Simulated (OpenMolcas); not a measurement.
# BPW91/6-31G run of CH2Cl2 (dichloromethane)

Wanted: a structure relaxation of CH2Cl2 (dichloromethane). 

The results are computed with OpenMolcas 26.06.

1 further run of the same task is left out (set aside as unsound or not needed).

**1. The molecule**

CH2Cl2 has 5 atoms, charge 0, and is taken as a singlet. As SMILES, `ClCCl`. Geometry: relaxed at PBE0-D4/def2-TZVP. The run starts from this shape.

Bond lengths: Cl1–C2 1.762 Å, C2–Cl3 1.762 Å, C2–H4 1.086 Å, C2–H5 1.086 Å. Angles: Cl1–C2–Cl3 112.9°, Cl1–C2–H4 108.1°, Cl1–C2–H5 108.1°, Cl3–C2–H4 108.1°, Cl3–C2–H5 108.1°, H4–C2–H5 111.4°.

**2. A geometry optimisation at BPW91/6-31G**

File struct.xyz:

```xyz
5

Cl     1.630750    -0.338670     0.265360
C     -0.101090    -0.082670     0.062890
Cl    -0.474220     1.284450    -0.984760
H     -0.525010    -0.976700    -0.384090
H     -0.530410     0.113600     1.040610
```

File job.inp:

```
&GATEWAY
BasLib
$CurrDir
Coord
struct.xyz
Basis
6-31G
Group
NoSym
>>> EXPORT MOLCAS_MAXITER=40
>>> Do While
&SEWARD
&SCF
KSDFT
2
1.0 GGA_X_B88
1.0 GGA_C_PW91
PrOrbitals
0
&SLAPAF
>>> EndDo
```

The basis set 6-31G is read from a file made from the Basis Set Exchange's data (not shown).

The run is started by

```console
$ export MOLCAS_MEM=1860
$ pymolcas job.inp > job.log
```

Q: Predict the results. Wanted: total energy at the end; dipole moment; HOMO energy; LUMO energy; HOMO–LUMO gap.

Answer, from the run:

Level: BPW91/6-31G.

```
               quantity          value
total energy at the end  -959.64330 Eh
          dipole moment         2.16 D
            HOMO energy       -7.43 eV
            LUMO energy       -1.96 eV
          HOMO–LUMO gap        5.48 eV
```

At the final geometry: Bond lengths: Cl1–C2 1.859 Å, C2–Cl3 1.859 Å, C2–H4 1.092 Å, C2–H5 1.092 Å. Angles: Cl1–C2–Cl3 112.9°, Cl1–C2–H4 107.5°, Cl1–C2–H5 107.5°, Cl3–C2–H4 107.5°, Cl3–C2–H5 107.5°, H4–C2–H5 113.9°. The optimisation took 6 steps and changed the energy by -0.205 eV. Mulliken charges run from -0.61 on C2 to +0.27 on H4. Experiment gives 1.60 D for the dipole moment (NIST CCCBDB), so the computed value is 0.56 D (35 %) too high.

**Sources of the measured values.**

NIST CCCBDB quotes, for the gas: dipole moment 1.6 D.

Run time: the OpenMolcas run behind this (5 atoms in its input) needed 23 s (wall time) on one thread of Arm Neoverse V2. The host was shared, so the time is rough.
